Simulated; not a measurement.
## Property card for CsPbI3

CsPbI₃:
```
CsPbI3
1.0
    6.23832     0.00000     0.00000
    0.00000     6.23832     0.00000
    0.00000     0.00000     6.23832
Cs Pb I
1 1 3
Direct
  0.50000   0.50000   0.50000
  0.00000   0.00000   0.00000
  0.00000   0.00000   0.50000
  0.50000   0.00000   0.00000
  0.00000   0.50000   0.00000
```

Space group Pm-3m (No. 221), cubic perovskite; conventional cell a = b = c = 6.2383 Å, α = β = γ = 90.00°.

Method: plane-wave PAW PBEsol. Structure relaxed to zero pressure with the same functional. Other levels are named where they apply.

### Cell and energy

```yaml
volume_per_atom: 48.55 Å³
density: 4.93 g/cm³
Formation energy from the elements (no fitted shifts): -0.97 eV/atom
```

### Electronic structure

```yaml
band_gap: 1.18 eV (direct)
valence_band_maximum: at R
conduction_band_minimum: at R
hole_effective_mass: 0.11 mₑ (isotropic)
HSE06 gap on the PBEsol cell: 1.67 eV
Gap with spin–orbit coupling: 0.07 eV
```

### Mechanics

```yaml
Bulk modulus (Birch–Murnaghan fit): 17.3 GPa
Pressure derivative B′: 4.7
Elastic constants (relaxed ions, GPa): C11 = 42.7, C12 = 4.6, C44 = 3.5
mechanical_stability: stable (all eigenvalues of C positive)
hill_bulk_and_shear_moduli: 17.3 and 7.5 GPa
Young's modulus: 19.6 GPa
Poisson's ratio: 0.31
debye_temperature_from_the_elastic_constants: 112 K
```

### Phonons

```yaml
Highest zone-centre frequency (without LO–TO term): 88 cm^-1
zone_centre_stability: unstable, softest mode 15i cm⁻¹
```

Measured values beside these (the calculation is for a static lattice, so differences also hold thermal and zero-point effects unless the basis says static lattice):

```tsv
quantity	measured	PBEsol	basis and source
a (Å)	6.289	6.238	high temperature; as given in Mikhail O. Nestoklon, Erik Kirstein, Dmitri R. Yakovlev et al., Nano Letters (2023), arXiv:2305.10586
```

This is a known high-temperature phase of the composition, computed here at zero pressure and temperature. Symmetry was held in the PBEsol relaxation; phonons show weakly imaginary modes. The references are the lowest solids computed at this level, not always the standard phases. Scalar-relativistic: spin–orbit coupling is off unless named, which matters more the heavier the elements.

Potentials: the later of the program's two PAW sets.
